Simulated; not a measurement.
# BH− (doublet): correlated methods under varied settings at distance B1–H2 = 2.354 Å

Aim: run BH− (doublet) at one geometry under a spread of methods and options, and see what each costs and gives.

Method: the settings change from run to run; program: unnamed code, Gaussian basis.

17 further runs of the same task are left out: 14 that didn't finish, 3 set aside as unsound or not needed.

## Step 1: The system

The geometry derives from a PBE0/def2-TZVPD stationary point (not a proven minimum). One bond is set to the value named and the two fragments are kept rigid.

2 atoms, charge -1, spin multiplicity 2.

Atoms are counted from 1 here; the program's logs count them from 0.

No contacts short enough for the rule that draws bonds.

## Step 2: MRCISD+Q(relaxed)(1,2)/def2-SVPD

The input, in.yaml:

```yaml
crystal:
  periodic: [false, false, false]
  atoms:
    - {symbol: B, position_ang: [0.000000, 0.000000, 0.000000]}
    - {symbol: H, position_ang: [0.000000, 0.000000, 2.354000]}
basis:
  gaussian: {orbitals: def2-SVPD}
total_charge: -1
magnetization: {spin_polarized: false, initial_magnetization: 1}
correlation: {method: fic_mrcisd_q_relaxed, electrons: outside_noble_gas, active_space: {window: {electrons: 1, orbitals: 2}}}
```

The run is started by

```sh
$ dft run in.yaml --threads 1 --pin off --events-out ev --progress --plain --max-ram 2393MiB
```

Standard output (excerpt; [...] marks lines left out):

```text
Functional definition: HF
  name "HF"
  cite "Fock, Z. Phys. 61, 126 (1930) doi:10.1007/BF01340294"
  parent pbe
[...]
278 factors; integrals over basis functions are off by at most 5.4e-4 eV
[...]
mean field -680.36022984 eV, -25.0027772818 hartree, gradient 1.3e-7 eV, S^2 0.750000; 14 other end points of the search recorded, 0 dependent functions left out
reference -680.36022984 eV, -25.0027772818 hartree; 4, 3 occupied and 24, 25 virtual orbitals, 278 factors
state -680.36022984 eV, -25.0027772818 hartree
contracted CI cycle   1: correlation 0.00000000 eV, 0.0000000000 hartree, residual 9.94e0 eV
contracted CI cycle   2: correlation -2.55685120 eV, -0.0939625485 hartree, residual 2.18e0 eV
[...]
contracted CI cycle   6: correlation -2.73938575 eV, -0.1006705695 hartree, residual 5.30e-2 eV
contracted CI cycle   7: correlation -2.73947177 eV, -0.1006737308 hartree, residual 1.84e-2 eV
contracted CI cycle   8: correlation -2.73948402 eV, -0.1006741807 hartree, residual 6.79e-3 eV
contracted CI cycle   9: correlation -2.73948554 eV, -0.1006742366 hartree, residual 2.31e-3 eV
contracted CI cycle  10: correlation -2.73948570 eV, -0.1006742427 hartree, residual 7.08e-4 eV
contracted CI cycle  11: correlation -2.73948572 eV, -0.1006742432 hartree, residual 2.10e-4 eV
state -680.36022984 eV, -25.0027772818 hartree; corrected -683.43403056 eV, -25.1157373750 hartree
WARN: 1 active orbitals are nearly empty or full. The corrections depend on them more than the energy does, and are more stable in an active space without them
Total energy: -683.43403056 eV, -25.1157373750 hartree
```

Run time: 0.66 s. Hardware: 1 thread of Arm Neoverse V2, shared host.

From the report: 1 determinant; active occupations 1.00, 0.00. The report marks this result as in doubt.

## Step 3: CASSCF(3,7)/aug-cc-pVDZ

The input, in.yaml:

```yaml
crystal:
  periodic: [false, false, false]
  atoms:
    - {symbol: B, position_ang: [0.000000, 0.000000, 0.000000]}
    - {symbol: H, position_ang: [0.000000, 0.000000, 2.354000]}
basis:
  gaussian: {orbitals: aug-cc-pVDZ}
total_charge: -1
magnetization: {spin_polarized: false, initial_magnetization: 1}
correlation: {active_space: {window: {electrons: 3, orbitals: 7}, states: [{multiplicity: 2, weights: [1, 1, 0.5]}]}}
output: {forces: true}
```

Launched as before.

Standard output (excerpt; [...] marks lines left out):

```text
Functional definition: HF
  name "HF"
  cite "Fock, Z. Phys. 61, 126 (1930) doi:10.1007/BF01340294"
  parent pbe
[...]
514 factors; integrals over basis functions are off by at most 2.1e-7 eV
[...]
mean field -681.45265130 eV, -25.0429230301 hartree, gradient 6.6e-6 eV, S^2 0.750000; 10 other end points of the search recorded, 0 dependent functions left out
reference -681.45265130 eV, -25.0429230301 hartree; 4, 3 occupied and 28, 29 virtual orbitals, 514 factors
state -682.52715947 eV, -25.0824104769 hartree
state -682.52461487 eV, -25.0823169645 hartree
state -681.14883433 eV, -25.0317579622 hartree
[...]
Total energy: -682.25047660 eV, -25.0722425690 hartree
Atom 0 at     0.000000     0.000000     0.000000 Å, force     0.000000    -0.000000     0.482110 eV/Å
Atom 1 at     0.000000     0.000000     2.354000 Å, force    -0.000000     0.000000    -0.482110 eV/Å
Dipole moment:     0.000000     0.000053    -1.243746 e Å
```

It took 3.8 s on 1 thread of Arm Neoverse V2, shared host.

From the report: 147 determinants; active occupations (of the averaged states) 1.89, 0.43, 0.43, 0.22, 0.01, 0.01, 0.01.

## Step 4: BCCD(T) on UHF/aug-cc-pVDZ

The input, in.yaml:

```yaml
crystal:
  periodic: [false, false, false]
  atoms:
    - {symbol: B, position_ang: [0.000000, 0.000000, 0.000000]}
    - {symbol: H, position_ang: [0.000000, 0.000000, 2.354000]}
basis:
  gaussian: {orbitals: aug-cc-pVDZ}
total_charge: -1
magnetization: {spin_polarized: true, initial_magnetization: 1}
correlation: {method: bccd_t, electrons: outside_noble_gas}
scf: {lower_state_search: off}
```

Same command.

Standard output (excerpt; [...] marks lines left out):

```text
Functional definition: HF
  name "HF"
  cite "Fock, Z. Phys. 61, 126 (1930) doi:10.1007/BF01340294"
  parent pbe
[...]
313 factors; integrals over basis functions are off by at most 8.9e-4 eV
[...]
mean field -681.56229021 eV, -25.0469521857 hartree, gradient 2.1e-6 eV, S^2 0.849922; 0 other end points of the search recorded, 0 dependent functions left out
[...]
reference -681.56229021 eV, -25.0469521857 hartree; 3, 2 occupied and 28, 29 virtual orbitals, 313 factors
second order -1.93733067 eV of doubles, -0.00000000 eV of singles
cycle   1  -2.47403315 eV  change   -5.4e-1 eV  update   8.6e-2
[...]
cycle  15  -2.83634871 eV  change   -4.0e-6 eV  update   5.0e-6
perturbative correction -0.12196870 eV, -0.0044822672 hartree
Total energy: -684.52060762 eV, -25.1556683453 hartree
Checks for a lower state left out: stability, starts, cluster_reference, orbital_swaps, neighbouring_geometries, increment
```

It took 0.93 s on 1 thread of Arm Neoverse V2, shared host.

From the report: ⟨S²⟩ of the determinant 0.850 (pure doublet: 0.75); correlation -2.9583 eV; largest double amplitude 0.15.

## Step 5: CCSD/6-31G

The input, in.yaml:

```yaml
crystal:
  periodic: [false, false, false]
  atoms:
    - {symbol: B, position_ang: [0.000000, 0.000000, 0.000000]}
    - {symbol: H, position_ang: [0.000000, 0.000000, 2.354000]}
basis:
  gaussian: {orbitals: 6-31G}
total_charge: -1
magnetization: {spin_polarized: true, initial_magnetization: 1}
hamiltonian: {xc: {name: PBE}}
correlation: {method: ccsd, electrons: valence}
accuracy: high
scf: {lower_state_search: off}
```

Launched as before.

Standard output (excerpt; [...] marks lines left out):

```text
Functional definition: PBE
  name "PBE"
  cite "Perdew, Burke & Ernzerhof, Phys. Rev. Lett. 77, 3865 (1996) doi:10.1103/PhysRevLett.77.3865"
  parent pbe
[...]
240 factors; integrals over basis functions are off by at most 2.3e-9 eV
[...]
mean field -684.16764087 eV, -25.1426970564 hartree, gradient 3.7e-8 eV, S^2 0.760012; 0 other end points of the search recorded, 0 dependent functions left out
[...]
reference -680.01891562 eV, -24.9902342158 hartree; 3, 2 occupied and 7, 8 virtual orbitals, 240 factors
second order -1.23929933 eV of doubles, -0.19333889 eV of singles
cycle   1  -1.66081457 eV  change   -2.4e-1 eV  update   7.1e-2
[...]
cycle  30  -1.91218005 eV  change  -1.9e-10 eV  update  1.4e-10
Total energy: -681.93109568 eV, -25.0605055366 hartree
Checks for a lower state left out: stability, starts, cluster_reference, orbital_swaps, neighbouring_geometries, increment
```

Wall time 0.75 s (1 thread of Arm Neoverse V2, shared host).

From the report: ⟨S²⟩ of the determinant 0.760 (pure doublet: 0.75); correlation -1.9122 eV; T1 0.016; largest double amplitude 0.18. The orbitals are Kohn-Sham ones, so correlation energy and T1 don't compare with those on Hartree-Fock orbitals.

## Step 6: CCSDT(Q)/B/aug-cc-pVDZ

The input, in.yaml:

```yaml
crystal:
  periodic: [false, false, false]
  atoms:
    - {symbol: B, position_ang: [0.000000, 0.000000, 0.000000]}
    - {symbol: H, position_ang: [0.000000, 0.000000, 2.354000]}
basis:
  gaussian: {orbitals: aug-cc-pVDZ}
total_charge: -1
magnetization: {spin_polarized: false, initial_magnetization: 1}
hamiltonian: {xc: {name: PBE}}
correlation: {method: ccsdt_q_b, electrons: outside_noble_gas}
output: {forces: true}
```

Launched as before.

Standard output (excerpt; [...] marks lines left out):

```text
Functional definition: PBE
  name "PBE"
  cite "Perdew, Burke & Ernzerhof, Phys. Rev. Lett. 77, 3865 (1996) doi:10.1103/PhysRevLett.77.3865"
  parent pbe
[...]
514 factors; integrals over basis functions are off by at most 2.1e-7 eV
[...]
mean field -685.43057339 eV, -25.1891089707 hartree, gradient 1.2e-6 eV, S^2 0.750000; 11 other end points of the search recorded, 0 dependent functions left out
[...]
cycle   1  -2.99441026 eV  change   -3.8e-1 eV  update   9.9e-2
[...]
cycle  21  -3.47324657 eV  change    2.0e-7 eV  update   4.7e-7
perturbative correction -0.00595534 eV, -0.0002188548 hartree
[...]
Total energy: -684.55295037 eV, -25.1568569193 hartree
Atom 0 at     0.000000     0.000000     0.000000 Å, force    -0.000000     0.000000     1.093771 eV/Å
Atom 1 at     0.000000     0.000000     2.354000 Å, force    -0.000000    -0.000000    -1.093771 eV/Å
Dipole moment:    -0.000000    -0.000000    -0.733117 e Å
```

It took 18 s on 1 thread of Arm Neoverse V2, shared host; peak memory 0.36 GiB.

From the report: correlation -3.4792 eV; T1 0.034; largest double amplitude 0.17. The orbitals are Kohn-Sham ones, so correlation energy and T1 don't compare with those on Hartree-Fock orbitals.

(Continued in part 2 of 3.)
